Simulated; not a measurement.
A calculation on 2H WSe2 returned lattice constant a 3.286 Å, lattice parameter c 14.643 Å.

For reference: lattice constant a 3.282 Å (measured, 300 K, not corrected to a static lattice; as tabulated in arXiv:1605.07067); lattice parameter c 12.96 Å (measured, 300 K, no zero-point or thermal correction; as tabulated in arXiv:1605.07067).

Question: Which level of theory produced these numbers?
(A) PBE-D3(BJ)
(B) PBE0
(C) r²SCAN+SOC
(D) r²SCAN+rVV10

Answer: B, PBE0

The others give: r²SCAN+SOC 3.315 Å, 13.709 Å; PBE-D3(BJ) 3.279 Å, 12.786 Å; r²SCAN+rVV10 3.300 Å, 13.151 Å.

Unless a cell is named, each level is at its own relaxed cell (PBE-D3(BJ) 19.84, PBE0 22.82, r²SCAN+SOC 21.74, r²SCAN+rVV10 20.67 Å³/atom).

The crystal itself was run without spin with PBE-D3(BJ), r²SCAN+rVV10, PBE0; a magnetic state was not tried in these runs.

Caveats: for a layered or molecular solid the relaxed cell lies over 5 % above the published volume, where the minimum can be shallow (r²SCAN+SOC, PBE0; for PBE0 a fit of the pressure puts the minimum at 23.09 Å³/atom, so its c is rough); the cell comes from a level without a dispersion term, which matters for the spacing of layers, chains or molecules (r²SCAN+SOC, PBE0). The program's density-functional and Hartree–Fock values are scalar-relativistic unless marked +SOC, with PAW data made under PBE.
